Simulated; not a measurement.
Chalcopyrite AgGaS2, treated with HSE06 (PAW).

Settings: plane-wave cutoff 460 eV, 6×6×6 k mesh, Fermi–Dirac smearing 0.01 eV, no spin polarisation, scalar-relativistic PAW data made under PBE.

Cell (relaxed at this level):

```cif
data_Ag2Ga2S4
_chemical_formula_sum 'Ga2 Ag2 S4'
_space_group_name_H-M_alt 'P 1'
_space_group_IT_number 1
_cell_length_a 6.63383
_cell_length_b 6.63383
_cell_length_c 6.63383
_cell_angle_alpha 128.438
_cell_angle_beta 128.438
_cell_angle_gamma 75.916
loop_
_space_group_symop_operation_xyz
  'x, y, z'
loop_
_atom_site_label
_atom_site_type_symbol
_atom_site_fract_x
_atom_site_fract_y
_atom_site_fract_z
_atom_site_occupancy
Ga1 Ga 0.50000 0.50000 0.00000 1
Ga2 Ga 0.25000 0.75000 0.50000 1
Ag1 Ag 0.00000 0.00000 0.00000 1
Ag2 Ag 0.75000 0.25000 0.50000 1
S1 S 0.87500 0.83432 0.45932 1
S2 S 0.16568 0.62500 0.04068 1
S3 S 0.37500 0.41568 0.54068 1
S4 S 0.58432 0.12500 0.95932 1
```

Question: Estimate the band gap that the calculation returns.

Answer: 
- band gap: 2.23 eV (on the SCF k mesh)

Measured, for comparison: band gap 2.73 eV (temperature not stated, no zero-point or thermal correction, direct or pseudo-direct at Γ; as tabulated in Ghosh et al. (2024), arXiv:2401.16805).

Spin–orbit coupling is not included.

Static lattice: no zero-point or thermal effects.

The program is a quantum-chemistry and plane-wave code.
